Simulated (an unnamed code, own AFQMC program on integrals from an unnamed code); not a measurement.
**SiH₃− (singlet): quantum Monte Carlo beside coupled cluster at distance Si1–H2 = 2.813 Å, 6-31++G****

How near does AFQMC come to the top of the ladder for SiH₃− (singlet)?

Computed with the unnamed code, Gaussian basis, and an in-house AFQMC program on its integrals; all values are calculated. Level: 6-31++G**, frozen cores.

To be run: PBE (unrestricted); r2SCAN (unrestricted); PBE0 (unrestricted); B3LYP (unrestricted); wB97M-V (unrestricted); B2PLYP (unrestricted); CCSD(T) on RHF; CCSDT(Q) on RHF; Phaseless AFQMC, CISD trial on RHF; Phaseless AFQMC, single-determinant trial on RHF; UHF; CCSD(T) on UHF; CCSDT(Q) on UHF; Phaseless AFQMC, single-determinant trial on UHF.

2 further runs of the same task are left out: 2 that didn't finish.

## Step 1: What is computed

The geometry derives from a PBE0/def2-TZVPD stationary point (not a proven minimum). One bond is set to the value named and the two fragments are kept rigid.

4 atoms, charge -1, spin multiplicity 1.

Atoms are counted from 1 here; the program's logs count them from 0.

Bond lengths: Si1–H3 1.545 Å, Si1–H4 1.545 Å. Angles: H3–Si1–H4 94.0°.

Coordinates:

```xyz
4
charge -1, multiplicity 1
Si   -0.03470    0.00001   -0.10237
H     2.34144   -0.00035    1.40326
H    -0.68712    1.13041    0.72464
H    -0.68745   -1.13021    0.72463
```

## Step 2: PBE (unrestricted)

in.yaml reads:

```yaml
crystal:
  periodic: [false, false, false]
  atoms:
    - {symbol: Si, position_ang: [-0.034699, 0.000005, -0.102372]}
    - {symbol: H, position_ang: [2.341440, -0.000347, 1.403261]}
    - {symbol: H, position_ang: [-0.687123, 1.130409, 0.724637]}
    - {symbol: H, position_ang: [-0.687453, -1.130213, 0.724629]}
basis:
  gaussian: {orbitals: "6-31++G**"}
total_charge: -1
magnetization: {spin_polarized: true, initial_magnetization: 0}
hamiltonian: {xc: {name: PBE}}
output: {orbitals: {seedname: orbitals}}
```

On the command line:

```bash
$ dft run in.yaml --threads 1 --pin off --events-out ev --progress --plain --max-ram 1382MiB
```

What it wrote:

```text
Functional definition: PBE
  name "PBE"
  cite "Perdew, Burke & Ernzerhof, Phys. Rev. Lett. 77, 3865 (1996) doi:10.1103/PhysRevLett.77.3865"
  parent pbe
  parameter kappa = 0.804
  parameter beta = 0.06672455060314922
  exchange = pbe_x(kappa = kappa, mu = beta*pi^2/3)
  correlation = pbe_c(beta = beta)
423 factors; their error is unknown
mean field evaluation 1: about -7917.3809 eV, gradient 1.2e1 eV
mean field evaluation 2: about -7905.4089 eV, gradient 2.4e1 eV
mean field evaluation 4: about -7919.2304 eV, gradient 2.3e0 eV
mean field evaluation 8: about -7919.3131 eV, gradient 1.1e-1 eV
mean field evaluation 16: about -7919.2903 eV, gradient 2.9e-6 eV
mean field -7919.29032720 eV, -291.0285516368 hartree, gradient 2.8e-6 eV, S^2 0.000000; 1 other end points of the search recorded, 0 dependent functions left out
reference -7919.29036933 eV, -291.0285531851 hartree; 9, 9 occupied and 32, 32 virtual orbitals, 423 factors
Total energy: -7919.29036933 eV, -291.0285531851 hartree
```

Wall time 0.87 s (1 thread of Arm Neoverse V2, shared host).

From the report: ⟨S²⟩ of the determinant 0.000 (pure singlet: 0.00).

## Step 3: r2SCAN (unrestricted)

in.yaml: that of step 2 with these lines changed.

```diff
@@ -11,3 +11,2 @@
 magnetization: {spin_polarized: true, initial_magnetization: 0}
-hamiltonian: {xc: {name: PBE}}
-output: {orbitals: {seedname: orbitals}}
+hamiltonian: {xc: {name: r2SCAN}}
```

The command is unchanged.

What it wrote:

```text
Functional definition: r2SCAN
  name "r2SCAN"
  cite "Furness, Kaplan, Ning, Perdew & Sun, J. Phys. Chem. Lett. 11, 8208 (2020) doi:10.1021/acs.jpclett.0c02405"
  cite "Furness, Kaplan, Ning, Perdew & Sun, J. Phys. Chem. Lett. 11, 9248 (2020) doi:10.1021/acs.jpclett.0c03077"
  parent r2scan
  parameter k0 = 0.174
  parameter k1 = 0.065
  parameter a1 = 4.9479
  exchange = r2scan_x(k0 = k0, k1 = k1, a1 = a1)
  correlation = r2scan_c
423 factors; their error is unknown
mean field evaluation 1: about -7921.0348 eV, gradient 1.1e1 eV
mean field evaluation 2: about -7910.4867 eV, gradient 2.3e1 eV
mean field evaluation 4: about -7922.5681 eV, gradient 1.3e0 eV
mean field evaluation 8: about -7922.5952 eV, gradient 2.6e-2 eV
mean field evaluation 16: about -7922.5716 eV, gradient 4.8e-5 eV
mean field evaluation 32: about -7921.3774 eV, gradient 5.1e0 eV
mean field -7922.57610482 eV, -291.1493017373 hartree, gradient 1.5e-5 eV, S^2 0.104978; 3 other end points of the search recorded, 0 dependent functions left out
reference -7922.57613998 eV, -291.1493030294 hartree; 9, 9 occupied and 32, 32 virtual orbitals, 423 factors
Total energy: -7922.57613998 eV, -291.1493030294 hartree
```

Wall time 3.9 s (1 thread of Arm Neoverse V2, shared host).

From the report: ⟨S²⟩ of the determinant 0.105 (pure singlet: 0.00).

## Step 4: PBE0 (unrestricted)

in.yaml: that of step 3 with these lines changed.

```diff
@@ -11,2 +11,3 @@
 magnetization: {spin_polarized: true, initial_magnetization: 0}
-hamiltonian: {xc: {name: r2SCAN}}
+hamiltonian: {xc: {name: PBE0}}
+output: {orbitals: {seedname: orbitals}}
```

Launched as before.

What it wrote:

```text
Functional definition: PBE0
  name "PBE0"
  cite "Adamo & Barone, J. Chem. Phys. 110, 6158 (1999) doi:10.1063/1.478522"
  cite "Perdew, Burke & Ernzerhof, Phys. Rev. Lett. 77, 3865 (1996) doi:10.1103/PhysRevLett.77.3865"
  parent pbe
  parameter a = 0.25
  parameter kappa = 0.804
  parameter beta = 0.06672455060314922
  exchange = (1 - a)*pbe_x(kappa = kappa, mu = beta*pi^2/3) + a*exact_x
  correlation = pbe_c(beta = beta)
362 factors; integrals over basis functions are off by at most 4.6e-4 eV
mean field evaluation 1: about -7918.7194 eV, gradient 9.4e0 eV
mean field evaluation 2: about -7914.2032 eV, gradient 1.9e1 eV
mean field evaluation 4: about -7919.8882 eV, gradient 2.8e-1 eV
mean field evaluation 8: about -7919.9100 eV, gradient 3.7e-3 eV
mean field evaluation 16: about -7919.9101 eV, gradient 1.4e-5 eV
mean field -7919.91005001 eV, -291.0513260302 hartree, gradient 3.2e-6 eV, S^2 0.000000; 1 other end points of the search recorded, 0 dependent functions left out
reference -7919.91008303 eV, -291.0513272435 hartree; 9, 9 occupied and 32, 32 virtual orbitals, 362 factors
Total energy: -7919.91008303 eV, -291.0513272435 hartree
```

Wall time 1.2 s (1 thread of Arm Neoverse V2, shared host).

From the report: ⟨S²⟩ of the determinant 0.000 (pure singlet: 0.00).

## Step 5: B3LYP (unrestricted)

in.yaml: that of step 4 with these lines changed.

```diff
@@ -11,3 +11,2 @@
 magnetization: {spin_polarized: true, initial_magnetization: 0}
-hamiltonian: {xc: {name: PBE0}}
-output: {orbitals: {seedname: orbitals}}
+hamiltonian: {xc: {name: B3LYP}}
```

Same command.

What it wrote, shortened:

```text
Functional definition: B3LYP
  name "B3LYP"
  cite "Stephens, Devlin, Chabalowski & Frisch, J. Phys. Chem. 98, 11623 (1994) doi:10.1021/j100096a001"
  cite "Becke, Phys. Rev. A 38, 3098 (1988) doi:10.1103/PhysRevA.38.3098"
  cite "Lee, Yang & Parr, Phys. Rev. B 37, 785 (1988) doi:10.1103/PhysRevB.37.785"
  cite "Vosko, Wilk & Nusair, Can. J. Phys. 58, 1200 (1980) doi:10.1139/p80-159"
[...]
362 factors; integrals over basis functions are off by at most 4.6e-4 eV
[...]
mean field -7924.31225725 eV, -291.2131041622 hartree, gradient 2.0e-6 eV, S^2 0.000000; 1 other end points of the search recorded, 0 dependent functions left out
reference -7924.31246829 eV, -291.2131119176 hartree; 9, 9 occupied and 32, 32 virtual orbitals, 362 factors
Total energy: -7924.31246829 eV, -291.2131119176 hartree
```

Run time: 1.2 s. Hardware: 1 thread of Arm Neoverse V2, shared host.

From the report: ⟨S²⟩ of the determinant 0.000 (pure singlet: 0.00).

## Step 6: wB97M-V (unrestricted)

in.yaml: that of step 5 with these lines changed.

```diff
@@ -11,2 +11,3 @@
 magnetization: {spin_polarized: true, initial_magnetization: 0}
-hamiltonian: {xc: {name: B3LYP}}
+hamiltonian: {xc: {name: wB97M-V}}
+output: {orbitals: {seedname: orbitals}}
```

Same command.

What it wrote, shortened:

```text
Functional definition: wB97M-V
  name "wB97M-V"
  cite "Mardirossian & Head-Gordon, J. Chem. Phys. 144, 214110 (2016) doi:10.1063/1.4952647"
  cite "Becke, J. Chem. Phys. 107, 8554 (1997) doi:10.1063/1.475007"
  cite "Vydrov & Van Voorhis, J. Chem. Phys. 133, 244103 (2010) doi:10.1063/1.3521275"
  # Of w^i u^j: cxij and so on, Table III.
[...]
  gx(w, u) = 1 - cx + cx01*u + cx10*w
  gss(w, u) = css00 + css04*u^4 + css10*w + css20*w^2 + css43*w^4*u^3
  gos(w, u) = cos00 + cos10*w + (cos20 + cos21*u)*w^2 + (cos60 + cos61*u)*w^6
[...]
      + integral(e_c_pw_mod_opposite_spin*gos(b97_w_opposite, b97_u_opposite)) + vv10(b, c)
362 factors; integrals over basis functions are off by at most 4.6e-4 eV
119 factors; integrals over basis functions are off by at most 3.2e-5 eV
[...]
mean field -7922.45071437 eV, -291.1446937230 hartree, gradient 1.7e-5 eV, S^2 0.000000; 1 other end points of the search recorded, 0 dependent functions left out
reference -7922.45076286 eV, -291.1446955050 hartree; 9, 9 occupied and 32, 32 virtual orbitals, 362 factors
Total energy: -7922.45076286 eV, -291.1446955050 hartree
```

Wall time 5.5 s (1 thread of Arm Neoverse V2, shared host).

From the report: ⟨S²⟩ of the determinant 0.000 (pure singlet: 0.00).

## Step 7: B2PLYP (unrestricted)

in.yaml: that of step 6 with these lines changed.

```diff
@@ -11,3 +11,3 @@
 magnetization: {spin_polarized: true, initial_magnetization: 0}
-hamiltonian: {xc: {name: wB97M-V}}
-output: {orbitals: {seedname: orbitals}}
+hamiltonian: {xc: {name: B2PLYP}}
+correlation: {electrons: outside_noble_gas}
```

The command is unchanged.

What it wrote, shortened:

```text
Functional definition: B2PLYP
  name "B2PLYP"
  cite "Grimme, J. Chem. Phys. 124, 034108 (2006) doi:10.1063/1.2148954"
  cite "Becke, Phys. Rev. A 38, 3098 (1988) doi:10.1103/PhysRevA.38.3098"
  cite "Lee, Yang & Parr, Phys. Rev. B 37, 785 (1988) doi:10.1103/PhysRevB.37.785"
[...]
362 factors; integrals over basis functions are off by at most 4.6e-4 eV
[...]
mean field -7918.50603438 eV, -290.9997294073 hartree, gradient 2.4e-6 eV, S^2 0.149268; 3 other end points of the search recorded, 0 dependent functions left out
5 core orbitals not correlated: weight in the atoms' cores, before any rotation towards them, 1.000 or more for the frozen orbitals, at most 0.000 for the correlated occupied ones
reference -7918.50616956 eV, -290.9997343750 hartree; 4, 4 occupied and 32, 32 virtual orbitals, 362 factors
second order -3.67090484 eV of doubles, -0.00000000 eV of singles
Total energy: -7919.49731387 eV, -291.0361582565 hartree
```

Run time: 2.4 s. Hardware: 1 thread of Arm Neoverse V2, shared host.

From the report: ⟨S²⟩ of the determinant 0.149 (pure singlet: 0.00).

## Step 8: CCSD(T) on RHF

in.yaml: that of step 7 with these lines changed.

```diff
@@ -10,4 +10,3 @@
 total_charge: -1
-magnetization: {spin_polarized: true, initial_magnetization: 0}
-hamiltonian: {xc: {name: B2PLYP}}
-correlation: {electrons: outside_noble_gas}
+magnetization: {spin_polarized: false}
+correlation: {method: ccsd_t, electrons: outside_noble_gas, hamiltonian_folder: ham}
```

The command is unchanged.

What it wrote, shortened:

```text
Functional definition: HF
  name "HF"
  cite "Fock, Z. Phys. 61, 126 (1930) doi:10.1007/BF01340294"
  parent pbe
[...]
362 factors; integrals over basis functions are off by at most 4.6e-4 eV
[...]
mean field -7905.90021024 eV, -290.5364739147 hartree, gradient 5.6e-6 eV, S^2 0.000000; 1 other end points of the search recorded, 0 dependent functions left out; unrestricted orbitals would lower it
5 core orbitals not correlated: weight in the atoms' cores, before any rotation towards them, 1.000 or more for the frozen orbitals, at most 0.000 for the correlated occupied ones
reference -7905.90021024 eV, -290.5364739147 hartree; 4, 4 occupied and 32, 32 virtual orbitals, 362 factors
second order -2.88752182 eV of doubles, -0.00000000 eV of singles
cycle   1  -3.43693296 eV  change   -5.5e-1 eV  update   9.1e-2
[...]
cycle  12  -3.81206194 eV  change    6.3e-7 eV  update   4.6e-6
perturbative correction -0.12481979 eV, -0.0045870428 hartree
Total energy: -7909.83709197 eV, -290.6811516498 hartree
```

Run time: 0.36 s. Hardware: 1 thread of Arm Neoverse V2, shared host.

From the report: correlation -3.9369 eV; T1 0.043; largest double amplitude 0.06.

This run also writes the integrals to the folder ham.

## Step 9: CCSDT(Q) on RHF

in.yaml: that of step 8 with these lines changed.

```diff
@@ -11,2 +11,2 @@
 magnetization: {spin_polarized: false}
-correlation: {method: ccsd_t, electrons: outside_noble_gas, hamiltonian_folder: ham}
+correlation: {method: ccsdt_q, electrons: outside_noble_gas}
```

The command is unchanged.

What it wrote, shortened:

```text
Functional definition: HF
  name "HF"
  cite "Fock, Z. Phys. 61, 126 (1930) doi:10.1007/BF01340294"
  parent pbe
[...]
661 factors; integrals over basis functions are off by at most 1.8e-7 eV
[...]
mean field -7905.90029209 eV, -290.5364769226 hartree, gradient 1.1e-6 eV, S^2 0.000000; 1 other end points of the search recorded, 0 dependent functions left out; unrestricted orbitals would lower it
5 core orbitals not correlated: weight in the atoms' cores, before any rotation towards them, 1.000 or more for the frozen orbitals, at most 0.000 for the correlated occupied ones
reference -7905.90029209 eV, -290.5364769226 hartree; 4, 4 occupied and 32, 32 virtual orbitals, 661 factors
second order -2.88758890 eV of doubles, -0.00000000 eV of singles
cycle   1  -3.43696545 eV  change   -5.5e-1 eV  update   9.6e-2
[...]
cycle  18  -3.96572666 eV  change    1.6e-7 eV  update   5.7e-7
perturbative correction -0.00324891 eV, -0.0001193951 hartree
Total energy: -7909.86926766 eV, -290.6823340845 hartree
```

It took 2.4 s on 1 thread of Arm Neoverse V2, shared host.

From the report: correlation -3.9690 eV; T1 0.046; largest double amplitude 0.07.

## Step 10: Phaseless AFQMC, CISD trial on RHF

It reads the integrals that the CCSD(T) run on this determinant wrote.

On the command line:

```bash
$ afqmc ham --method phaseless --trial cisd --walkers 60 --populations 1 --least-time 40 --time-step 0.005 --steps-per-block 50 --equilibration-blocks 40 --max-blocks 300 --target-error 0.00068 --factor-cut 1e-05 --seed 1668 --release-times 0.24,0.51,0.99,1.62,2.4 --release-step 0.03 --release-every 4 --taylor-order 6
```

What it wrote:

```text
orbitals 36  electrons 4 4  factors 263 of 362
reference energy -290.53647391 Eh
CCSD correlation -0.14009057 Eh in 12 cycles, weight of the determinant in the CISD state 0.8547
energy of the start -290.676565 Eh
 block  time / (1/Eh)  mean weight  energy / Eh
     1     0.250  0.9995  -290.675309
     2     0.500  1.0012  -290.675421
     3     0.750  0.9996  -290.675585
     4     1.000  1.0005  -290.676859
     5     1.250  0.9996  -290.678580
     6     1.500  0.9992  -290.678708
     7     1.750  0.9984  -290.677919
     8     2.000  1.0000  -290.677201
     9     2.250  1.0007  -290.678637
    10     2.500  1.0013  -290.680394
    11     2.750  1.0013  -290.679080
    16     4.000  0.9981  -290.679528
    21     5.250  0.9994  -290.682709
    26     6.500  0.9995  -290.683267
    31     7.750  1.0000  -290.687994
    36     9.000  1.0010  -290.685636
    41    10.250  0.9993  -290.679725
    46    11.500  1.0006  -290.679366
    51    12.750  0.9991  -290.681314
    56    14.000  1.0006  -290.682838
    61    15.250  1.0002  -290.684705
    66    16.500  0.9997  -290.686590
    71    17.750  1.0009  -290.683505
    76    19.000  1.0010  -290.682390
    81    20.250  0.9991  -290.684777
    86    21.500  1.0008  -290.685947
    91    22.750  1.0019  -290.683708
    96    24.000  1.0007  -290.684379
   101    25.250  0.9998  -290.682271
   106    26.500  0.9999  -290.682390
   111    27.750  0.9986  -290.688735
   116    29.000  1.0010  -290.682623
   121    30.250  1.0016  -290.681195
   126    31.500  0.9993  -290.683128
   131    32.750  1.0004  -290.679757
   136    34.000  0.9998  -290.678380
   141    35.250  0.9996  -290.678066
   146    36.500  1.0023  -290.678856
   151    37.750  1.0000  -290.687091
   156    39.000  1.0001  -290.682598
   161    40.250  1.0006  -290.681340
   166    41.500  1.0001  -290.679225
   171    42.750  1.0024  -290.679522
   176    44.000  1.0007  -290.678566
   181    45.250  1.0008  -290.681524
   186    46.500  1.0005  -290.681762
   191    47.750  0.9997  -290.681302
   196    49.000  1.0007  -290.682340
blocks merged  error / Eh  count
     1  0.000197  160
     2  0.000256  80
     4  0.000334  40
     8  0.000377  20
    16  0.000513  10
released: time / (1/Eh)  energy / Eh  error  mean overlap
  0.24  -290.682685  0.000412  0.9999
  0.51  -290.682651  0.000378  1.0001
  0.99  -290.682700  0.000374  0.9965
  1.62  -290.682104  0.000361  1.0095
  2.40  -290.682128  0.000552  1.0420
energy -290.682339 +/- 0.000377 Eh
```

Energy -7909.8694 ± 0.0103 eV. The run doesn't count as converged. Caveats: constraint bias not in the error; halves of the run differ. The error still grows with block length (0.0091 to 0.0140 eV), so the bar may be too small.

## Step 11: Phaseless AFQMC, single-determinant trial on RHF

It reads the integrals that the CCSD(T) run on this determinant wrote.

On the command line:

```bash
$ afqmc ham --method phaseless --trial hf --walkers 120 --populations 1 --least-time 40 --time-step 0.005 --steps-per-block 20 --equilibration-blocks 160 --max-blocks 600 --target-error 0.00204 --factor-cut 1e-05 --seed 7090 --taylor-order 6
```

What it wrote:

```text
orbitals 36  electrons 4 4  factors 263 of 362
reference energy -290.53647391 Eh
CCSD correlation -0.14009057 Eh in 12 cycles, weight of the determinant in the CISD state 0.8547
energy of the start -290.536474 Eh
 block  time / (1/Eh)  mean weight  energy / Eh
     1     0.100  1.0010  -290.558243
     2     0.200  1.0007  -290.577578
     3     0.300  1.0010  -290.592595
     4     0.400  1.0020  -290.601311
     5     0.500  1.0008  -290.610712
     6     0.600  1.0005  -290.615602
     7     0.700  1.0015  -290.621135
     8     0.800  1.0009  -290.628457
     9     0.900  1.0007  -290.632735
    10     1.000  1.0003  -290.638305
    20     2.000  0.9996  -290.668137
    39     3.900  1.0013  -290.668056
    58     5.800  0.9989  -290.667332
    77     7.700  1.0003  -290.674990
    96     9.600  1.0003  -290.672596
   115    11.500  0.9979  -290.752698
   134    13.400  1.0010  -290.687573
   153    15.300  0.9989  -290.669769
   172    17.200  0.9989  -290.669693
   191    19.100  1.0001  -290.673123
   210    21.000  1.0006  -290.687454
   229    22.900  1.0001  -290.664375
   248    24.800  0.9994  -290.694052
   267    26.700  0.9992  -290.676450
   286    28.600  1.0028  -290.893632
   305    30.500  0.9998  -290.706505
   324    32.400  1.0002  -290.685663
   343    34.300  1.0005  -290.685547
   362    36.200  1.0009  -290.675527
   381    38.100  0.9996  -290.680350
   400    40.000  0.9982  -290.673027
   419    41.900  1.0005  -290.700669
   438    43.800  0.9998  -290.690021
   457    45.700  0.9999  -290.684244
   476    47.600  1.0012  -290.678659
   495    49.500  0.9991  -290.694769
   514    51.400  0.9994  -290.703043
   533    53.300  1.0000  -290.669899
   552    55.200  1.0004  -290.691789
   571    57.100  0.9990  -290.689295
   590    59.000  0.9989  -290.684186
   609    60.900  0.9999  -290.670353
   628    62.800  0.9978  -290.690626
   647    64.700  0.9992  -290.681920
   666    66.600  0.9996  -290.671031
   685    68.500  0.9999  -290.670654
   704    70.400  1.0011  -290.691909
   723    72.300  1.0002  -290.677434
   742    74.200  1.0000  -290.696153
blocks merged  error / Eh  count
     1  0.000787  600
     2  0.001053  300
     4  0.001425  150
     8  0.001751  75
    16  0.002327  37
    32  0.002900  18
    64  0.002614  9
energy -290.685408 +/- 0.002900 Eh
```

Energy -7909.9529 ± 0.0789 eV. Caveats: constraint bias not in the error.

## Step 12: UHF

in.yaml: that of step 9 with these lines changed.

```diff
@@ -10,3 +10,4 @@
 total_charge: -1
-magnetization: {spin_polarized: false}
-correlation: {method: ccsdt_q, electrons: outside_noble_gas}
+magnetization: {spin_polarized: true, initial_magnetization: 0}
+hamiltonian: {xc: hf}
+output: {orbitals: {seedname: orbitals}}
```

On the command line:

```bash
$ dft run in.yaml --threads 1 --pin off --events-out ev --progress --plain --max-ram 1382MiB
```

What it wrote:

```text
Functional definition: HF
  name "HF"
  cite "Fock, Z. Phys. 61, 126 (1930) doi:10.1007/BF01340294"
  parent pbe
  exchange = exact_x
  correlation = 0
362 factors; integrals over basis functions are off by at most 4.6e-4 eV
mean field evaluation 1: about -7904.8093 eV, gradient 8.9e0 eV
mean field evaluation 2: about -7904.8214 eV, gradient 9.0e0 eV
mean field evaluation 4: about -7905.8785 eV, gradient 8.7e-1 eV
mean field evaluation 8: about -7905.9002 eV, gradient 3.0e-3 eV
mean field evaluation 16: about -7906.0111 eV, gradient 3.5e-1 eV
mean field evaluation 32: about -7906.0269 eV, gradient 3.7e-2 eV
mean field evaluation 64: about -7905.4589 eV, gradient 2.8e0 eV
mean field evaluation 96: about -7905.9002 eV, gradient 6.4e-5 eV
mean field -7906.02698822 eV, -290.5411329197 hartree, gradient 5.6e-5 eV, S^2 0.524835; 4 other end points of the search recorded, 0 dependent functions left out
reference -7906.02698822 eV, -290.5411329197 hartree; 9, 9 occupied and 32, 32 virtual orbitals, 362 factors
Total energy: -7906.02698822 eV, -290.5411329197 hartree
```

It took 0.42 s on 1 thread of Arm Neoverse V2, shared host.

From the report: ⟨S²⟩ of the determinant 0.525 (pure singlet: 0.00). The determinant is far from a pure spin state, so its energy mixes those of several spin states (harmless only where they are near-degenerate, as at dissociation).

[end of part 1 of 2]
